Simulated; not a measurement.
# CH3+ (triplet): correlated methods under varied settings at distance C1–H2 = 3.148 Å, part 2 of 2

Gaussian basis; the settings change from run to run. Earlier steps stand in the parts before.

**7. MRCISD+Q(relaxed)(6,6)/STO-3G**

File in.yaml:

```yaml
crystal:
  periodic: [false, false, false]
  atoms:
    - {symbol: C, position_ang: [0.000000, -0.077428, 0.162412]}
    - {symbol: H, position_ang: [0.000000, 1.760960, -2.393020]}
    - {symbol: H, position_ang: [0.000000, -0.077428, 1.245324]}
    - {symbol: H, position_ang: [0.000000, -0.760887, -0.787623]}
basis:
  gaussian: {orbitals: STO-3G}
total_charge: 1
magnetization: {spin_polarized: false, initial_magnetization: 2}
correlation: {method: fic_mrcisd_q_relaxed, electrons: outside_noble_gas, active_space: {window: {electrons: 6, orbitals: 6}, states: [{multiplicity: 3, weights: [1, 0.5, 0.5]}, {multiplicity: 5, weights: [1]}], root: 0}}
```

Command:

```bash
dft run in.yaml --threads 1 --pin off --events-out ev --progress --plain --max-ram 2393MiB
```

The log of the run:

```text
Functional definition: HF
  name "HF"
  cite "Fock, Z. Phys. 61, 126 (1930) doi:10.1007/BF01340294"
  parent pbe
  exchange = exact_x
  correlation = 0
107 factors; integrals over basis functions are off by at most 1.7e-8 eV
mean field evaluation 1: about -1044.7009 eV, gradient 1.3e1 eV
mean field evaluation 2: about -1044.7021 eV, gradient 1.3e1 eV
mean field evaluation 4: about -1049.5027 eV, gradient 9.1e0 eV
mean field evaluation 8: about -1049.8164 eV, gradient 6.2e-1 eV
mean field evaluation 16: about -1049.8188 eV, gradient 2.1e-5 eV
mean field evaluation 32: about -1048.9727 eV, gradient 7.7e-3 eV
mean field -1049.81875083 eV, -38.5801275004 hartree, gradient 7.9e-7 eV, S^2 2.000000; 7 other end points of the search recorded, 0 dependent functions left out
reference -1049.81875083 eV, -38.5801275004 hartree; 5, 3 occupied and 3, 5 virtual orbitals, 107 factors
state -1050.51243125 eV, -38.6056197855 hartree
state -1049.77523088 eV, -38.5785281717 hartree
state -1046.02428911 eV, -38.4406836039 hartree
contracted CI cycle   1: correlation 0.00000000 eV, 0.0000000000 hartree, residual 4.93e0 eV
contracted CI cycle   2: correlation -0.48438652 eV, -0.0178008762 hartree, residual 1.05e0 eV
contracted CI cycle   3: correlation -0.50793042 eV, -0.0186660987 hartree, residual 2.38e-1 eV
contracted CI cycle   4: correlation -0.50924870 eV, -0.0187145444 hartree, residual 6.96e-2 eV
contracted CI cycle   5: correlation -0.50934247 eV, -0.0187179904 hartree, residual 2.19e-2 eV
contracted CI cycle   6: correlation -0.50935381 eV, -0.0187184072 hartree, residual 6.91e-3 eV
contracted CI cycle   7: correlation -0.50935526 eV, -0.0187184604 hartree, residual 2.47e-3 eV
contracted CI cycle   8: correlation -0.50935539 eV, -0.0187184652 hartree, residual 8.50e-4 eV
state -1050.51243125 eV, -38.6056197855 hartree; corrected -1051.02759434 eV, -38.6245516800 hartree
contracted CI cycle   1: correlation 0.00000000 eV, 0.0000000000 hartree, residual 4.99e0 eV
contracted CI cycle   2: correlation -0.50954164 eV, -0.0187253098 hartree, residual 1.11e0 eV
contracted CI cycle   3: correlation -0.53588856 eV, -0.0196935415 hartree, residual 2.73e-1 eV
contracted CI cycle   4: correlation -0.53759376 eV, -0.0197562061 hartree, residual 7.70e-2 eV
contracted CI cycle   5: correlation -0.53771831 eV, -0.0197607834 hartree, residual 2.36e-2 eV
contracted CI cycle   6: correlation -0.53773060 eV, -0.0197612349 hartree, residual 6.75e-3 eV
contracted CI cycle   7: correlation -0.53773179 eV, -0.0197612790 hartree, residual 2.13e-3 eV
contracted CI cycle   8: correlation -0.53773193 eV, -0.0197612840 hartree, residual 9.84e-4 eV
state -1049.77523088 eV, -38.5785281717 hartree; corrected -1050.31974237 eV, -38.5985385998 hartree
contracted CI cycle   1: correlation 0.00000000 eV, 0.0000000000 hartree, residual 5.53e0 eV
contracted CI cycle   2: correlation -0.70780700 eV, -0.0260114274 hartree, residual 1.58e0 eV
contracted CI cycle   3: correlation -0.76194525 eV, -0.0280009715 hartree, residual 4.45e-1 eV
contracted CI cycle   4: correlation -0.76107016 eV, -0.0279688124 hartree, residual 4.14e-1 eV
contracted CI cycle   5: correlation -0.76376846 eV, -0.0280679731 hartree, residual 3.82e-1 eV
contracted CI cycle   6: correlation -0.76650965 eV, -0.0281687101 hartree, residual 1.00e-1 eV
contracted CI cycle   7: correlation -0.76724891 eV, -0.0281958775 hartree, residual 9.86e-2 eV
contracted CI cycle   8: correlation -0.76784225 eV, -0.0282176824 hartree, residual 8.28e-2 eV
contracted CI cycle   9: correlation -0.76780828 eV, -0.0282164340 hartree, residual 1.65e-1 eV
contracted CI cycle  10: correlation -0.76780951 eV, -0.0282164789 hartree, residual 1.77e-1 eV
contracted CI cycle  11: correlation -0.76800893 eV, -0.0282238076 hartree, residual 2.28e-2 eV
contracted CI cycle  12: correlation -0.76802263 eV, -0.0282243109 hartree, residual 9.71e-3 eV
contracted CI cycle  13: correlation -0.76802595 eV, -0.0282244330 hartree, residual 5.42e-3 eV
contracted CI cycle  14: correlation -0.76802590 eV, -0.0282244313 hartree, residual 8.84e-3 eV
contracted CI cycle  15: correlation -0.76802591 eV, -0.0282244317 hartree, residual 7.13e-3 eV
contracted CI cycle  16: correlation -0.76802702 eV, -0.0282244722 hartree, residual 2.57e-3 eV
contracted CI cycle  17: correlation -0.76802720 eV, -0.0282244789 hartree, residual 1.03e-3 eV
state -1046.02428911 eV, -38.4406836039 hartree; corrected -1046.80882549 eV, -38.4695147844 hartree
state -1044.96336425 eV, -38.4016953346 hartree
contracted CI cycle   1: correlation 0.00000000 eV, 0.0000000000 hartree, residual 3.82e0 eV
contracted CI cycle   2: correlation -0.37316343 eV, -0.0137135031 hartree, residual 8.02e-1 eV
contracted CI cycle   3: correlation -0.39273108 eV, -0.0144326008 hartree, residual 2.68e-1 eV
contracted CI cycle   4: correlation -0.39453544 eV, -0.0144989101 hartree, residual 8.63e-2 eV
contracted CI cycle   5: correlation -0.39478149 eV, -0.0145079520 hartree, residual 3.21e-2 eV
contracted CI cycle   6: correlation -0.39481438 eV, -0.0145091610 hartree, residual 9.70e-3 eV
contracted CI cycle   7: correlation -0.39481664 eV, -0.0145092438 hartree, residual 2.26e-3 eV
contracted CI cycle   8: correlation -0.39481675 eV, -0.0145092480 hartree, residual 4.94e-4 eV
state -1044.96336425 eV, -38.4016953346 hartree; corrected -1045.36297403 eV, -38.4163807232 hartree
Total energy: -1051.02759434 eV, -38.6245516800 hartree
```

Wall time 0.87 s (1 thread of Arm Neoverse V1, shared host).

From the report: 200 determinants; active occupations (of the averaged states) 1.97, 1.65, 0.84, 0.84, 0.67, 0.03.

**8. CCSDT(Q)/B on ROHF/6-31G***

File in.yaml:

```yaml
crystal:
  periodic: [false, false, false]
  atoms:
    - {symbol: C, position_ang: [0.000000, -0.077428, 0.162412]}
    - {symbol: H, position_ang: [0.000000, 1.760960, -2.393020]}
    - {symbol: H, position_ang: [0.000000, -0.077428, 1.245324]}
    - {symbol: H, position_ang: [0.000000, -0.760887, -0.787623]}
basis:
  gaussian: {orbitals: "6-31G*"}
total_charge: 1
magnetization: {spin_polarized: false, initial_magnetization: 2}
correlation: {method: ccsdt_q_b, electrons: all}
```

The command is unchanged.

The log of the run, cut to the lines that bear on the results:

```text
Functional definition: HF
  name "HF"
  cite "Fock, Z. Phys. 61, 126 (1930) doi:10.1007/BF01340294"
  parent pbe
[...]
383 factors; integrals over basis functions are off by at most 8.9e-8 eV
[...]
mean field -1062.76580746 eV, -39.0559230554 hartree, gradient 2.6e-6 eV, S^2 2.000000; 7 other end points of the search recorded, 0 dependent functions left out
[...]
determinant -1062.76580746 eV, -39.0559230554 hartree, with singles and doubles -1065.38345288 eV, -39.1521197504 hartree
determinant -1061.97147049 eV, -39.0267317103 hartree, with singles and doubles -1064.75763863 eV, -39.1291215011 hartree
reference -1062.76580746 eV, -39.0559230554 hartree; 5, 3 occupied and 16, 18 virtual orbitals, 383 factors
second order -2.04477172 eV of doubles, -0.04572992 eV of singles
cycle   1  -2.47010553 eV  change   -3.8e-1 eV  update   4.1e-2
[...]
cycle  12  -2.66339777 eV  change    3.7e-7 eV  update   9.9e-7
perturbative correction -0.00072018 eV, -0.0000264663 hartree
Total energy: -1065.42992541 eV, -39.1538275845 hartree
```

It took 2.2 s on 1 thread of Arm Neoverse V1, shared host.

From the report: correlation -2.6641 eV; T1 0.011; largest double amplitude 0.07.

**9. MRCISD+Q(relaxed)(6,7)/6-31G**

in.yaml, as its differences from that of step 8:

```diff
@@ -8,5 +8,5 @@
 basis:
-  gaussian: {orbitals: "6-31G*"}
+  gaussian: {orbitals: 6-31G}
 total_charge: 1
 magnetization: {spin_polarized: false, initial_magnetization: 2}
-correlation: {method: ccsdt_q_b, electrons: all}
+correlation: {method: fic_mrcisd_q_relaxed, electrons: valence, active_space: {window: {electrons: 6, orbitals: 7}}}
```

Launched as before.

The log of the run, cut to the lines that bear on the results:

```text
Functional definition: HF
  name "HF"
  cite "Fock, Z. Phys. 61, 126 (1930) doi:10.1007/BF01340294"
  parent pbe
[...]
224 factors; integrals over basis functions are off by at most 3.0e-4 eV
[...]
mean field -1062.47844828 eV, -39.0453628004 hartree, gradient 3.0e-6 eV, S^2 2.000000; 7 other end points of the search recorded, 0 dependent functions left out
reference -1062.47844828 eV, -39.0453628004 hartree; 5, 3 occupied and 10, 12 virtual orbitals, 224 factors
state -1063.78037737 eV, -39.0932078120 hartree
contracted CI cycle   1: correlation 0.00000000 eV, 0.0000000000 hartree, residual 5.13e0 eV
contracted CI cycle   2: correlation -0.42460217 eV, -0.0156038421 hartree, residual 1.10e0 eV
contracted CI cycle   3: correlation -0.44107420 eV, -0.0162091779 hartree, residual 3.51e-1 eV
contracted CI cycle   4: correlation -0.44293236 eV, -0.0162774640 hartree, residual 1.01e-1 eV
contracted CI cycle   5: correlation -0.44309602 eV, -0.0162834783 hartree, residual 3.38e-2 eV
contracted CI cycle   6: correlation -0.44311527 eV, -0.0162841857 hartree, residual 9.48e-3 eV
contracted CI cycle   7: correlation -0.44311692 eV, -0.0162842465 hartree, residual 3.41e-3 eV
contracted CI cycle   8: correlation -0.44311712 eV, -0.0162842539 hartree, residual 1.11e-3 eV
state -1063.78037737 eV, -39.0932078120 hartree; corrected -1064.22702629 eV, -39.1096218572 hartree
Total energy: -1064.22702629 eV, -39.1096218572 hartree
```

It took 1.8 s on 1 thread of Arm Neoverse V1, shared host.

From the report: 625 determinants; active occupations 1.98, 1.97, 1.00, 1.00, 0.02, 0.02, 0.02.

**10. CASSCF(2,10)/def2-mTZVP**

in.yaml, as its differences from that of step 9:

```diff
@@ -8,5 +8,7 @@
 basis:
-  gaussian: {orbitals: 6-31G}
+  gaussian: {orbitals: def2-mTZVP}
 total_charge: 1
 magnetization: {spin_polarized: false, initial_magnetization: 2}
-correlation: {method: fic_mrcisd_q_relaxed, electrons: valence, active_space: {window: {electrons: 6, orbitals: 7}}}
+correlation: {active_space: {window: {electrons: 2, orbitals: 10}, states: [{multiplicity: 3, weights: [1, 0.5, 0.5]}]}}
+accuracy: high
+scf: {lower_state_search: light}
```

The command is unchanged.

The log of the run:

```text
Functional definition: HF
  name "HF"
  cite "Fock, Z. Phys. 61, 126 (1930) doi:10.1007/BF01340294"
  parent pbe
  exchange = exact_x
  correlation = 0
523 factors; integrals over basis functions are off by at most 3.3e-9 eV
mean field evaluation 1: about -1057.5228 eV, gradient 2.4e1 eV
mean field evaluation 2: about -1057.5256 eV, gradient 2.4e1 eV
mean field evaluation 4: about -1062.6580 eV, gradient 9.5e0 eV
mean field evaluation 8: about -1063.0636 eV, gradient 3.1e-4 eV
mean field evaluation 16: about -1060.0945 eV, gradient 4.8e0 eV
mean field evaluation 32: about -1062.2692 eV, gradient 3.7e-9 eV
mean field -1063.06363569 eV, -39.0668680412 hartree, gradient 1.6e-8 eV, S^2 2.000000; 7 other end points of the search recorded, 0 dependent functions left out
reference -1063.06363569 eV, -39.0668680412 hartree; 5, 3 occupied and 23, 25 virtual orbitals, 523 factors
state -1062.99897947 eV, -39.0644919689 hartree
state -1062.17399367 eV, -39.0341742999 hartree
state -1058.92839878 eV, -38.9149008876 hartree
Total energy: -1061.77508785 eV, -39.0195147813 hartree
```

It took 4.8 s on 1 thread of Arm Neoverse V1, shared host.

From the report: 100 determinants; active occupations (of the averaged states) 0.75, 0.74, 0.50, 0.01, 0.00, 0.00, 0.00, 0.00, 0.00, 0.00.

**11. The runs in one table**

```csv
level,correlated,functions,energy (eV),time
CCSDT(Q) on UHF/STO-3G,valence,8,-1051.0223,1.9 s
"CASSCF(4,4)/cc-pVDZ (mean of several states)",,29,-1059.8954,0.3 s
HF/def2-SVP (beside a point charge),,29,-1059.9765,0.15 s
BCCD(T) on ROHF/6-31G,outside noble gas,15,-1064.2181,0.69 s
"NEVPT2(4,7)/6-31G (excited root 1 of an average)",outside noble gas,15,-1063.1839,1.5 s
"MRCISD+Q(relaxed)(6,6)/STO-3G (lowest root of an average)",outside noble gas,8,-1051.0276,0.87 s
CCSDT(Q)/B on ROHF/6-31G*,all,21,-1065.4299,2.2 s
"MRCISD+Q(relaxed)(6,7)/6-31G",valence,15,-1064.2270,1.8 s
"CASSCF(2,10)/def2-mTZVP (mean of several states)",,28,-1061.7751,4.8 s
```

**12. Results**

This closing draws on all 2 parts.

```
quantity                                                    value
    runs                                                        9
quickest              HF/def2-SVP (beside a point charge), 0.15 s
 slowest  CASSCF(2,10)/def2-mTZVP (mean of several states), 4.8 s
```

**Reading.** Total energies in different bases, with other cores or another treatment of relativity can't be set against each other. CASSCF(2,10)/def2-mTZVP (mean of several states) took 32 times as long as HF/def2-SVP (beside a point charge); the jobs differ in more than the method.
